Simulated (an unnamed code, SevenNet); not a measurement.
Ladder of methods for the bulk modulus of zinc-blende AlSb

Reference value: 58.2 GPa (measured, temperature not stated, not corrected to a static lattice; as tabulated in Toher et al. (2017), arXiv:1611.05714).

```json
[
 {"level (code)": "SevenNet-0", "value (GPa)": "49.9", "cell (Å³/atom)": "30.23"},
 {"level (code)": "PBE (unnamed code)", "value (GPa)": "…", "cell (Å³/atom)": "30.15"},
 {"level (code)": "PBEsol-D3(BJ) (unnamed code)", "value (GPa)": "57.9", "cell (Å³/atom)": "28.30"},
 {"level (code)": "r²SCAN (unnamed code)", "value (GPa)": "55.7", "cell (Å³/atom)": "29.46"},
 {"level (code)": "r²SCAN50 (unnamed code)", "value (GPa)": "64.4", "cell (Å³/atom)": "28.56"}
]
```

Task: Fill in the missing entries.

Result: 
- PBE (unnamed code), value (GPa): 49.3

Differences against the reference: SevenNet-0 -14.3 %, PBE -15.3 %, PBEsol-D3(BJ) -0.5 %, r²SCAN -4.3 %, r²SCAN50 +10.7 %.

The reference's temperature isn't stated, so close values are not ranked against it.

The reference isn't brought to a static lattice, while the calculations are for one, so the differences are not the levels' errors alone. A static lattice is as a rule stiffer than a warm one, by over a tenth in soft solids.  Each level is taken at its own relaxed cell. Cutoffs and k meshes differ between the levels. The unnamed code's density-functional and Hartree–Fock values are scalar-relativistic unless marked +SOC, with PAW data made under PBE.

Machine-learned potentials (SevenNet-0) are trained on DFT data: a solid inside that data is no test of them.

Differences are worked out from the printed values.
